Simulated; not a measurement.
# Property card for CoCl2

CoCl₂:
```yaml
crystal:
  lattice:
    - [1.76727, 1.02033, 5.78431]
    - [-1.76727, 1.02033, 5.78431]
    - [0.00000, -2.04067, 5.78431]
  atoms:
    - { symbol: Co, position: [0.00000, 0.00000, 0.00000] }
    - { symbol: Cl, position: [0.74280, 0.74280, 0.74280] }
    - { symbol: Cl, position: [0.25720, 0.25720, 0.25720] }
```
The run is spin-polarised; directions of the spins, atom by atom: ↑ 0 0.

Space group R-3m (No. 166); conventional cell a = b = 3.535 Å, c = 17.353 Å, α = β = 90.00°, γ = 120.00°.

Method: DFT-r²SCAN+D4 with PAW potentials. Structure relaxed to zero pressure with the same functional. Other levels are named where they apply.

Cell and energy:

| Property | Value |
|---|---|
| Volume per atom | 20.86 Å³ |
| Density | 3.44 g/cm³ |
| Formation energy from the elements (no fitted shifts) | -943 meV/atom |

Electronic structure:

| Property | Result |
|---|---|
| Band gap | 1.53 eV (indirect) |
| Valence-band maximum | at F |
| Conduction-band minimum | off the standard path, at k = (-0.104, 0.260, -0.438) in fractions of the reciprocal vectors |
| Smallest direct gap on the standard path | 1.59 eV |

Magnetism:

| Item | Result |
|---|---|
| Magnetic order | ferromagnetic |
| Net moment | 1.00 μB per atom |

Mechanics:

| Item | Result |
|---|---|
| Bulk modulus (Birch–Murnaghan fit) | 19.8 GPa |
| Pressure derivative B′ | 12.1 |

Charges:

| Property | Value |
|---|---|
| Bader charges | Co +1.23, Cl -0.61 e |

Measured values beside these (the calculation is for a static lattice, so differences also hold thermal and zero-point effects unless the basis says static lattice):

| quantity | measured | r²SCAN+D4 | basis and source |
|---|---|---|---|
| ΔH_f (eV/atom) | -1.08 | -0.94 | room temperature; 298 K; as given in Amanda Wang, Ryan Kingsbury, Matthew McDermott et al., Scientific Reports (2021), doi:10.1038/s41598-021-94550-5 |

The first step of the workflow began from a Materials Project structure, measured or hypothetical; the Crystallography Open Database files this formula in space group No. 166, but the cells were not matched. Its standing as an ambient phase is unchecked. Symmetry was held in the r²SCAN+D4 relaxation; its stability against distortions is not shown here. The final state is ferromagnetic, the only order run, not a proven ground state. The cell computed holds one magnetic atom, so no antiferromagnetic order was within reach. Other orbital occupations within this spin state were not tried. No Hubbard U is applied. The references are the lowest solids computed at this level, not always the standard phases (solids in place of the gases).

Potentials: the later of the program's two PAW sets.
